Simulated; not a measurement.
According to plane-wave PAW LDA, RbCl in the rock salt structure (Fm-3m) relaxes to a = 6.378 Å. Rb has 6 nearest neighbours from 3.19 Å (octahedral); Cl has 6 nearest neighbours from 3.19 Å (octahedral). Against the elements it lies at -1.97 eV/atom, with no fitted shifts.

It is gapped at this level: 4.85 eV (direct). The valence maximum lies at Γ and the conduction minimum at Γ. The electron mass is 0.39 mₑ (isotropic).

The bulk modulus is 21.8 GPa. The relaxed-ion elastic constants in GPa are C11 = 53.4, C12 = 6.0, C44 = 4.9. The elastic constants imply a Debye temperature near 185 K. Perturbation theory gives ε∞ = 2.52. Letting the ions move raises it to ε0 = 4.86. Born charges are Rb +1.16, Cl -1.16 e. The phonon dispersion is stable (no imaginary branch). Without the LO–TO term the highest mode at Γ lies at 132 cm^-1.

Measured, for comparison: gap (eV) 8.50 [temperature not stated; as given in arXiv:cond-mat/9809176] against 4.85 (no spin–orbit coupling); a (Å) 6.532 [0 K or low temperature; as given in Klaus Doll, Hermann Stoll, Physical review. B, Condensed matter (1998), arXiv:cond-mat/9801031] against 6.378; B₀ (GPa) 18.7 [0 K or low temperature; 4 K; as given in Klaus Doll, Hermann Stoll, Physical review. B, Condensed matter (1998), arXiv:cond-mat/9801031] against 21.8. The calculation is for a static lattice.

The cell was relaxed with LDA under the symmetry of its start. The references are the lowest solids computed at this level, not always the standard phases (solids in place of the gases). Spin–orbit coupling is left out wherever it is not named.

Potentials: the later of the program's two PAW sets.
